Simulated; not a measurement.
# BNH+ (quintet): correlated methods under varied settings

What do other methods and options give for BNH+ (quintet) at this geometry, and how long do they take?

Program: an electronic-structure code, Gaussian basis. Level of theory: the settings change from run to run. These are calculated values, not measurements.

22 further runs of the same task are left out: 9 that didn't finish, 13 set aside as unsound or not needed.

**1. The geometry**

The geometry is a PBE0/def2-TZVP stationary point (not a proven minimum) of the parent state, kept for this charge and spin.

3 atoms, charge 1, spin multiplicity 5.

Atoms are counted from 1 here; the program's logs count them from 0.

Bond lengths: B1–N2 1.465 Å, N2–H3 1.030 Å. Angles: B1–N2–H3 111.7°.

**2. CASSCF(6,6)/6-31G**

The input, in.yaml:

```yaml
crystal:
  periodic: [false, false, false]
  atoms:
    - {symbol: B, position_ang: [0.000000, 0.079752, 0.863775]}
    - {symbol: N, position_ang: [0.000000, -0.117617, -0.587927]}
    - {symbol: H, position_ang: [0.000000, 0.779045, -1.094669]}
basis:
  gaussian: {orbitals: 6-31G}
total_charge: 1
magnetization: {spin_polarized: false, initial_magnetization: 4}
correlation: {active_space: {window: {electrons: 6, orbitals: 6}}}
accuracy: high
output: {forces: true}
```

Run with:

```bash
$ dft run in.yaml --threads 1 --pin off --events-out ev --progress --plain --max-ram 2393MiB
```

Output:

```text
Functional definition: HF
  name "HF"
  cite "Fock, Z. Phys. 61, 126 (1930) doi:10.1007/BF01340294"
  parent pbe
  exchange = exact_x
  correlation = 0
481 factors; integrals over basis functions are off by at most 2.8e-9 eV
mean field evaluation 1: about -2151.8999 eV, gradient 1.2e1 eV
mean field evaluation 2: about -2151.9057 eV, gradient 1.2e1 eV
mean field evaluation 4: about -2153.2440 eV, gradient 9.0e-1 eV
mean field evaluation 8: about -2153.2501 eV, gradient 3.3e-4 eV
mean field evaluation 16: about -2152.8999 eV, gradient 3.1e-3 eV
mean field evaluation 32: about -2153.0670 eV, gradient 1.1e0 eV
mean field -2153.25013009 eV, -79.1304827555 hartree, gradient 1.6e-8 eV, S^2 6.000000; 6 other end points of the search recorded, 0 dependent functions left out
reference -2153.25013009 eV, -79.1304827555 hartree; 8, 4 occupied and 12, 16 virtual orbitals, 481 factors
state -2153.83447998 eV, -79.1519572177 hartree
the calculation of the forces begins
Total energy: -2153.83447998 eV, -79.1519572177 hartree
Atom 0 at     0.000000     0.079752     0.863775 Å, force    -0.000000    -1.025432     4.190775 eV/Å
Atom 1 at     0.000000    -0.117617    -0.587927 Å, force     0.000000     1.595783    -1.930470 eV/Å
Atom 2 at     0.000000     0.779045    -1.094669 Å, force    -0.000000    -0.570352    -2.260305 eV/Å
Dipole moment:    -0.000000     0.218650    -0.261141 e Å
```

Wall time 0.54 s (1 thread of Intel Xeon 6975P-C, shared host).

From the report: 36 determinants; active occupations 1.98, 1.00, 1.00, 1.00, 1.00, 0.02.

**3. HF/6-31G**

in.yaml, as its differences from that of step 2:

```diff
@@ -10,4 +10,3 @@
 magnetization: {spin_polarized: false, initial_magnetization: 4}
-correlation: {active_space: {window: {electrons: 6, orbitals: 6}}}
-accuracy: high
-output: {forces: true}
+hamiltonian: {xc: hf}
+output: {orbitals: {seedname: orbitals}}
```

Launched as before.

Output:

```text
Functional definition: HF
  name "HF"
  cite "Fock, Z. Phys. 61, 126 (1930) doi:10.1007/BF01340294"
  parent pbe
  exchange = exact_x
  correlation = 0
290 factors; integrals over basis functions are off by at most 2.5e-4 eV
mean field evaluation 1: about -2151.8999 eV, gradient 1.2e1 eV
mean field evaluation 2: about -2151.9057 eV, gradient 1.2e1 eV
mean field evaluation 4: about -2153.2439 eV, gradient 9.0e-1 eV
mean field evaluation 8: about -2153.2501 eV, gradient 3.3e-4 eV
mean field evaluation 16: about -2153.0992 eV, gradient 4.2e-1 eV
mean field evaluation 32: about -2152.9807 eV, gradient 5.5e-1 eV
mean field -2153.25005588 eV, -79.1304800283 hartree, gradient 1.1e-5 eV, S^2 6.000000; 3 other end points of the search recorded, 0 dependent functions left out
reference -2153.25005588 eV, -79.1304800283 hartree; 8, 4 occupied and 12, 16 virtual orbitals, 290 factors
Total energy: -2153.25005588 eV, -79.1304800283 hartree
```

Wall time 0.09 s (1 thread of Intel Xeon 6975P-C, shared host).

**4. CASCI(8,6)/6-31G**

in.yaml, as its differences from that of step 3:

```diff
@@ -10,3 +10,3 @@
 magnetization: {spin_polarized: false, initial_magnetization: 4}
-hamiltonian: {xc: hf}
-output: {orbitals: {seedname: orbitals}}
+correlation: {active_space: {window: {electrons: 8, orbitals: 6}, fixed_orbitals: true, states: [{multiplicity: 5, weights: [0.5, 1, 1]}], root: 1}}
+accuracy: high
```

Same command.

Output:

```text
Functional definition: HF
  name "HF"
  cite "Fock, Z. Phys. 61, 126 (1930) doi:10.1007/BF01340294"
  parent pbe
  exchange = exact_x
  correlation = 0
481 factors; integrals over basis functions are off by at most 2.8e-9 eV
mean field evaluation 1: about -2151.8999 eV, gradient 1.2e1 eV
mean field evaluation 2: about -2151.9057 eV, gradient 1.2e1 eV
mean field evaluation 4: about -2153.2440 eV, gradient 9.0e-1 eV
mean field evaluation 8: about -2153.2501 eV, gradient 3.3e-4 eV
mean field evaluation 16: about -2152.8999 eV, gradient 3.1e-3 eV
mean field evaluation 32: about -2153.0670 eV, gradient 1.1e0 eV
mean field -2153.25013009 eV, -79.1304827555 hartree, gradient 1.6e-8 eV, S^2 6.000000; 6 other end points of the search recorded, 0 dependent functions left out
reference -2153.25013009 eV, -79.1304827555 hartree; 8, 4 occupied and 12, 16 virtual orbitals, 481 factors
state -2153.25104456 eV, -79.1305163615 hartree
state -2147.43266518 eV, -78.9166948631 hartree
state -2147.00592591 eV, -78.9010124844 hartree
Total energy: -2147.43266518 eV, -78.9166948631 hartree
```

It took 0.15 s on 1 thread of Intel Xeon 6975P-C, shared host.

From the report: 10 determinants; active occupations (of the averaged states) 2.00, 1.40, 1.40, 1.20, 1.00, 1.00.

**5. CCSDT on ROHF/6-31G**

in.yaml, as its differences from that of step 4:

```diff
@@ -10,3 +10,3 @@
 magnetization: {spin_polarized: false, initial_magnetization: 4}
-correlation: {active_space: {window: {electrons: 8, orbitals: 6}, fixed_orbitals: true, states: [{multiplicity: 5, weights: [0.5, 1, 1]}], root: 1}}
-accuracy: high
+correlation: {method: ccsdt, electrons: outside_noble_gas}
+output: {forces: true}
```

Launched as before.

Output (excerpt; [...] marks lines left out):

```text
Functional definition: HF
  name "HF"
  cite "Fock, Z. Phys. 61, 126 (1930) doi:10.1007/BF01340294"
  parent pbe
[...]
460 factors; integrals over basis functions are off by at most 1.1e-7 eV
[...]
mean field -2153.25013005 eV, -79.1304827539 hartree, gradient 3.1e-6 eV, S^2 6.000000; 6 other end points of the search recorded, 0 dependent functions left out
[...]
determinant -2153.25013005 eV, -79.1304827539 hartree, with singles and doubles -2155.53719492 eV, -79.2145308379 hartree
determinant -2152.89554104 eV, -79.1174518480 hartree, with singles and doubles -2155.16692675 eV, -79.2009237333 hartree
determinant -2153.25013005 eV, -79.1304827539 hartree, with singles and doubles -2155.53734300 eV, -79.2145362795 hartree
determinant -2152.89554104 eV, -79.1174518480 hartree, with singles and doubles -2155.16721901 eV, -79.2009344738 hartree
2 core orbitals not correlated: weight in the atoms' cores, before any rotation towards them, 1.000 or more for the frozen orbitals, at most 0.000 for the correlated occupied ones
reference -2153.25013005 eV, -79.1304827539 hartree; 6, 2 occupied and 12, 16 virtual orbitals, 460 factors
second order -1.78080594 eV of doubles, -0.03603787 eV of singles
cycle   1  -2.12436755 eV  change   -3.1e-1 eV  update   4.4e-2
[...]
cycle  16  -2.32330071 eV  change   -1.5e-7 eV  update   1.7e-7
[...]
Total energy: -2155.57343076 eV, -79.2158624801 hartree
Atom 0 at     0.000000     0.079752     0.863775 Å, force     0.000000    -0.948421     4.787100 eV/Å
Atom 1 at     0.000000    -0.117617    -0.587927 Å, force    -0.000000     1.326364    -2.411476 eV/Å
Atom 2 at     0.000000     0.779045    -1.094669 Å, force     0.000000    -0.377943    -2.375624 eV/Å
Dipole moment:    -0.000000     0.219438    -0.292902 e Å
```

Run time: 2 s. Hardware: 1 thread of Intel Xeon 6975P-C, shared host.

From the report: correlation -2.3233 eV; T1 0.015; largest double amplitude 0.03.

**6. CCSD on UHF/6-31G**

in.yaml, as its differences from that of step 5:

```diff
@@ -9,4 +9,5 @@
 total_charge: 1
-magnetization: {spin_polarized: false, initial_magnetization: 4}
-correlation: {method: ccsdt, electrons: outside_noble_gas}
+magnetization: {spin_polarized: true, initial_magnetization: 4}
+correlation: {method: ccsd, electrons: outside_noble_gas}
+accuracy: high
 output: {forces: true}
```

Launched as before.

Output (excerpt; [...] marks lines left out):

```text
Functional definition: HF
  name "HF"
  cite "Fock, Z. Phys. 61, 126 (1930) doi:10.1007/BF01340294"
  parent pbe
[...]
481 factors; integrals over basis functions are off by at most 2.8e-9 eV
[...]
mean field -2153.32285991 eV, -79.1331555271 hartree, gradient 2.4e-8 eV, S^2 6.007623; 6 other end points of the search recorded, 0 dependent functions left out
determinant -2153.32285991 eV, -79.1331555271 hartree, with singles and doubles -2155.53875184 eV, -79.2145880534 hartree
determinant -2153.01077248 eV, -79.1216865255 hartree, with singles and doubles -2155.16886893 eV, -79.2009951071 hartree
determinant -2153.32285991 eV, -79.1331555271 hartree, with singles and doubles -2155.53884154 eV, -79.2145913497 hartree
determinant -2153.01077248 eV, -79.1216865255 hartree, with singles and doubles -2155.16901165 eV, -79.2010003521 hartree
2 core orbitals not correlated: weight in the atoms' cores, before any rotation towards them, 1.000 or more for the frozen orbitals, at most 0.000 for the correlated occupied ones
reference -2153.32285991 eV, -79.1331555271 hartree; 6, 2 occupied and 12, 16 virtual orbitals, 481 factors
second order -1.76372570 eV of doubles, -0.00000000 eV of singles
cycle   1  -2.21598369 eV  change   -2.1e-6 eV  update   1.9e-6
[...]
cycle  12  -2.21598380 eV  change   3.6e-10 eV  update  6.9e-10
[...]
Total energy: -2155.53884371 eV, -79.2145914298 hartree
Atom 0 at     0.000000     0.079752     0.863775 Å, force     0.000000    -0.954201     4.752004 eV/Å
Atom 1 at     0.000000    -0.117617    -0.587927 Å, force    -0.000000     1.365446    -2.393569 eV/Å
Atom 2 at     0.000000     0.779045    -1.094669 Å, force     0.000000    -0.411245    -2.358436 eV/Å
Dipole moment:     0.000000     0.219977    -0.291741 e Å
```

Wall time 0.54 s (1 thread of Intel Xeon 6975P-C, shared host).

From the report: ⟨S²⟩ of the determinant 6.008 (pure quintet: 6.00); correlation -2.2160 eV; T1 0.011; largest double amplitude 0.03.

**7. MRCISD+Q(6,6)/6-31G***

The input, in.yaml:

```yaml
crystal:
  periodic: [false, false, false]
  atoms:
    - {symbol: B, position_ang: [0.000000, 0.079752, 0.863775]}
    - {symbol: N, position_ang: [0.000000, -0.117617, -0.587927]}
    - {symbol: H, position_ang: [0.000000, 0.779045, -1.094669]}
basis:
  gaussian: {orbitals: "6-31G*"}
total_charge: 1
magnetization: {spin_polarized: false, initial_magnetization: 4}
correlation: {method: fic_mrcisd_q, electrons: outside_noble_gas, active_space: {window: {electrons: 6, orbitals: 6}}}
```

The command is unchanged.

Output (excerpt; [...] marks lines left out):

```text
Functional definition: HF
  name "HF"
  cite "Fock, Z. Phys. 61, 126 (1930) doi:10.1007/BF01340294"
  parent pbe
[...]
311 factors; integrals over basis functions are off by at most 7.6e-4 eV
[...]
mean field -2153.87970455 eV, -79.1536191901 hartree, gradient 2.4e-6 eV, S^2 6.000000; 6 other end points of the search recorded, 0 dependent functions left out
reference -2153.87970455 eV, -79.1536191901 hartree; 8, 4 occupied and 24, 28 virtual orbitals, 311 factors
state -2154.44446320 eV, -79.1743736875 hartree
contracted CI cycle   1: correlation 0.00000000 eV, 0.0000000000 hartree, residual 1.69e1 eV
contracted CI cycle   2: correlation -3.05926747 eV, -0.1124260060 hartree, residual 2.83e0 eV
contracted CI cycle   3: correlation -3.16757243 eV, -0.1164061399 hartree, residual 7.26e-1 eV
contracted CI cycle   4: correlation -3.17587216 eV, -0.1167111492 hartree, residual 2.27e-1 eV
[...]
contracted CI cycle   5: correlation -3.33753776 eV, -0.1226522503 hartree, residual 6.67e-2 eV
contracted CI cycle   6: correlation -3.33760416 eV, -0.1226546904 hartree, residual 2.12e-2 eV
contracted CI cycle   7: correlation -3.33761090 eV, -0.1226549382 hartree, residual 7.25e-3 eV
contracted CI cycle   8: correlation -3.33761172 eV, -0.1226549683 hartree, residual 2.41e-3 eV
contracted CI cycle   9: correlation -3.33761181 eV, -0.1226549716 hartree, residual 7.68e-4 eV
state -2154.27683275 eV, -79.1682133822 hartree; corrected -2157.77010465 eV, -79.2965887568 hartree
state -2154.27683275 eV, -79.1682133822 hartree; corrected -2157.77010465 eV, -79.2965887568 hartree
the orbitals are reached from a further start. From the first start the search ends at -2154.44444725 eV, -79.1743731014 hartree
WARN: the results are in doubt because another end's mean lies 0.168 eV lower, and its corrected mean 0.010 eV higher
Total energy: -2157.77010465 eV, -79.2965887568 hartree
In doubt: another end's mean lies 0.168 eV lower, and its corrected mean 0.010 eV higher
```

Wall time 1.1 s (1 thread of Intel Xeon 6975P-C, shared host).

From the report: 26 determinants; active occupations 1.99, 1.00, 1.00, 1.00, 1.00, 0.01. Mind the lines of doubt at the end of the log.

**8. NEVPT4(SD)(6,5)/6-31G**

The input, in.yaml:

```yaml
crystal:
  periodic: [false, false, false]
  atoms:
    - {symbol: B, position_ang: [0.000000, 0.079752, 0.863775]}
    - {symbol: N, position_ang: [0.000000, -0.117617, -0.587927]}
    - {symbol: H, position_ang: [0.000000, 0.779045, -1.094669]}
basis:
  gaussian: {orbitals: 6-31G}
total_charge: 1
magnetization: {spin_polarized: false, initial_magnetization: 4}
correlation: {method: fic_nevpt4_sd, electrons: valence, active_space: {window: {electrons: 6, orbitals: 5}}}
scf: {lower_state_search: off}
```

Same command.

Output (excerpt; [...] marks lines left out):

```text
Functional definition: HF
  name "HF"
  cite "Fock, Z. Phys. 61, 126 (1930) doi:10.1007/BF01340294"
  parent pbe
[...]
290 factors; integrals over basis functions are off by at most 2.5e-4 eV
[...]
mean field -2153.25005588 eV, -79.1304800283 hartree, gradient 3.1e-6 eV, S^2 6.000000; 0 other end points of the search recorded, 0 dependent functions left out
reference -2153.25005588 eV, -79.1304800283 hartree; 8, 4 occupied and 12, 16 virtual orbitals, 290 factors
state -2153.25005588 eV, -79.1304800283 hartree
state -2153.25005588 eV, -79.1304800283 hartree; corrected -2155.47409371 eV, -79.2122119111 hartree
WARN: 1 active orbitals are nearly empty or full. The corrections depend on them more than the energy does, and are more stable in an active space without them
Total energy: -2155.47409371 eV, -79.2122119111 hartree
Checks for a lower state left out: stability, starts, cluster_reference, orbital_swaps, neighbouring_geometries, increment
```

It took 0.27 s on 1 thread of Intel Xeon 6975P-C, shared host.

From the report: 4 determinants; active occupations 2.00, 1.00, 1.00, 1.00, 1.00. The report marks this result as in doubt.

**9. MRCISD+Q(relaxed)(12,8)/6-31G**

in.yaml, as its differences from that of step 8:

```diff
@@ -10,3 +10,3 @@
 magnetization: {spin_polarized: false, initial_magnetization: 4}
-correlation: {method: fic_nevpt4_sd, electrons: valence, active_space: {window: {electrons: 6, orbitals: 5}}}
-scf: {lower_state_search: off}
+hamiltonian: {pseudopotentials: {relativity: scalar}}
+correlation: {method: fic_mrcisd_q_relaxed, electrons: all, active_space: {window: {electrons: 12, orbitals: 8}, states: [{multiplicity: 5, weights: [0.5, 1]}]}}
```

The command is unchanged.

Output:

```text
Functional definition: HF
  name "HF"
  cite "Fock, Z. Phys. 61, 126 (1930) doi:10.1007/BF01340294"
  parent pbe
  exchange = exact_x
  correlation = 0
460 factors; integrals over basis functions are off by at most 1.1e-7 eV
mean field evaluation 1: about -2152.8227 eV, gradient 1.2e1 eV
mean field evaluation 2: about -2152.8286 eV, gradient 1.2e1 eV
mean field evaluation 4: about -2154.1670 eV, gradient 9.0e-1 eV
mean field evaluation 8: about -2154.1732 eV, gradient 3.3e-4 eV
mean field evaluation 16: about -2153.8186 eV, gradient 5.5e-6 eV
mean field evaluation 32: about -2154.1437 eV, gradient 5.0e-1 eV
mean field -2154.17318367 eV, -79.1644043488 hartree, gradient 3.1e-6 eV, S^2 6.000000; 6 other end points of the search recorded, 0 dependent functions left out
reference -2154.17318367 eV, -79.1644043488 hartree; 8, 4 occupied and 12, 16 virtual orbitals, 460 factors
state -2154.04408540 eV, -79.1596600750 hartree
state -2148.68908342 eV, -78.9628673818 hartree
contracted CI cycle   1: correlation 0.00000000 eV, 0.0000000000 hartree, residual 1.37e1 eV
contracted CI cycle   2: correlation -2.28970012 eV, -0.0841449273 hartree, residual 2.41e0 eV
contracted CI cycle   3: correlation -2.38634083 eV, -0.0876964079 hartree, residual 7.96e-1 eV
contracted CI cycle   4: correlation -2.39712804 eV, -0.0880928308 hartree, residual 2.73e-1 eV
contracted CI cycle   5: correlation -2.39823272 eV, -0.0881334270 hartree, residual 7.94e-2 eV
contracted CI cycle   6: correlation -2.39833975 eV, -0.0881373602 hartree, residual 2.67e-2 eV
contracted CI cycle   7: correlation -2.39835099 eV, -0.0881377731 hartree, residual 8.25e-3 eV
contracted CI cycle   8: correlation -2.39835218 eV, -0.0881378168 hartree, residual 2.58e-3 eV
contracted CI cycle   9: correlation -2.39835226 eV, -0.0881378199 hartree, residual 6.79e-4 eV
state -2154.04408540 eV, -79.1596600750 hartree; corrected -2156.54529138 eV, -79.2515776992 hartree
contracted CI cycle   1: correlation 0.00000000 eV, 0.0000000000 hartree, residual 1.33e1 eV
contracted CI cycle   2: correlation -2.26262553 eV, -0.0831499546 hartree, residual 2.23e0 eV
contracted CI cycle   3: correlation -2.34297620 eV, -0.0861027872 hartree, residual 8.11e-1 eV
contracted CI cycle   4: correlation -2.35702521 eV, -0.0866190787 hartree, residual 3.70e-1 eV
contracted CI cycle   5: correlation -2.35988970 eV, -0.0867243468 hartree, residual 1.75e-1 eV
contracted CI cycle   6: correlation -2.36045507 eV, -0.0867451239 hartree, residual 7.58e-2 eV
contracted CI cycle   7: correlation -2.36065589 eV, -0.0867525039 hartree, residual 1.42e-1 eV
contracted CI cycle   8: correlation -2.36065622 eV, -0.0867525160 hartree, residual 1.52e-1 eV
contracted CI cycle   9: correlation -2.36060670 eV, -0.0867506961 hartree, residual 1.81e-2 eV
contracted CI cycle  10: correlation -2.36061348 eV, -0.0867509454 hartree, residual 8.93e-3 eV
contracted CI cycle  11: correlation -2.36061496 eV, -0.0867509997 hartree, residual 3.77e-3 eV
contracted CI cycle  12: correlation -2.36061523 eV, -0.0867510096 hartree, residual 1.43e-3 eV
state -2148.68908342 eV, -78.9628673818 hartree; corrected -2151.16898766 eV, -79.0540021817 hartree
Total energy: -2152.96108890 eV, -79.1198606875 hartree
Relativity: scalar
```

It took 1.6 s on 1 thread of Intel Xeon 6975P-C, shared host.

From the report: 35 determinants; active occupations (of the averaged states) 2.00, 2.00, 2.00, 1.67, 1.33, 1.00, 1.00, 1.00.

**10. CCSD on UHF/6-31G**

The input, in.yaml:

```yaml
crystal:
  periodic: [false, false, false]
  atoms:
    - {symbol: B, position_ang: [0.000000, 0.079752, 0.863775]}
    - {symbol: N, position_ang: [0.000000, -0.117617, -0.587927]}
    - {symbol: H, position_ang: [0.000000, 0.779045, -1.094669]}
basis:
  gaussian: {orbitals: 6-31G}
total_charge: 1
magnetization: {spin_polarized: true, initial_magnetization: 4}
correlation: {method: ccsd, electrons: outside_noble_gas}
scf: {lower_state_search: off}
output: {forces: true}
```

The command is unchanged.

Output (excerpt; [...] marks lines left out):

```text
Functional definition: HF
  name "HF"
  cite "Fock, Z. Phys. 61, 126 (1930) doi:10.1007/BF01340294"
  parent pbe
[...]
290 factors; integrals over basis functions are off by at most 2.5e-4 eV
[...]
mean field -2153.32278618 eV, -79.1331528174 hartree, gradient 7.0e-6 eV, S^2 6.007623; 0 other end points of the search recorded, 0 dependent functions left out
2 core orbitals not correlated: weight in the atoms' cores, before any rotation towards them, 1.000 or more for the frozen orbitals, at most 0.000 for the correlated occupied ones
reference -2153.32278618 eV, -79.1331528174 hartree; 6, 2 occupied and 12, 16 virtual orbitals, 290 factors
second order -1.76370527 eV of doubles, -0.00000000 eV of singles
cycle   1  -2.05664335 eV  change   -2.9e-1 eV  update   4.1e-2
[...]
cycle  14  -2.21598169 eV  change   -2.4e-7 eV  update   1.0e-7
[...]
Total energy: -2155.53876787 eV, -79.2145886425 hartree
Atom 0 at     0.000000     0.079752     0.863775 Å, force     0.000000    -0.954232     4.752074 eV/Å
Atom 1 at     0.000000    -0.117617    -0.587927 Å, force     0.000000     1.365599    -2.393644 eV/Å
Atom 2 at     0.000000     0.779045    -1.094669 Å, force     0.000000    -0.411368    -2.358430 eV/Å
Dipole moment:     0.000000     0.219977    -0.291744 e Å
Checks for a lower state left out: starts, cluster_reference, orbital_swaps, neighbouring_geometries, increment
```

It took 0.27 s on 1 thread of Intel Xeon 6975P-C, shared host.

From the report: ⟨S²⟩ of the determinant 6.008 (pure quintet: 6.00); correlation -2.2160 eV; T1 0.011; largest double amplitude 0.03.

**11. The runs in one table**

Where basis and cores are those of an earlier FCI/6-31G run (-2155.5755 eV), and the state is the same kind, the miss against it is given. † marks a result that the program doubts.

| level | correlated | functions | energy (eV) | from FCI (meV) | time |
| --- | --- | --- | --- | --- | --- |
| CASSCF(6,6)/6-31G |  | 20 | -2153.8345 | 1741.1 | 0.54 s |
| HF/6-31G |  | 20 | -2153.2501 | 2325.5 | 0.09 s |
| CASCI(8,6)/6-31G (excited root 1 of an average) |  | 20 | -2147.4327 |  | 0.15 s |
| CCSDT on ROHF/6-31G | outside noble gas | 20 | -2155.5734 | 2.1 | 2 s |
| CCSD on UHF/6-31G | outside noble gas | 20 | -2155.5388 | 36.7 | 0.54 s |
| MRCISD+Q(6,6)/6-31G* † | outside noble gas | 32 | -2157.7701 |  | 1.1 s |
| NEVPT4(SD)(6,5)/6-31G † | valence | 20 | -2155.4741 |  | 0.27 s |
| MRCISD+Q(relaxed)(12,8)/6-31G (mean of several states, relativity set) | all | 20 | -2152.9611 |  | 1.6 s |
| CCSD on UHF/6-31G | outside noble gas | 20 | -2155.5388 | 36.8 | 0.27 s |

**12. What came out**

| quantity | value |
| --- | --- |
| runs | 9 |
| quickest | HF/6-31G, 0.09 s |
| slowest | CCSDT on ROHF/6-31G, 2 s |

What this shows: Total energies in different bases, with other cores or another treatment of relativity can't be set against each other. CCSDT on ROHF/6-31G took 22 times as long as HF/6-31G; the jobs differ in more than the method. Among the correlated runs with a miss given, it spans +2 to +37 meV. Hartree-Fock, CASSCF and CASCI lack dynamic correlation by design.
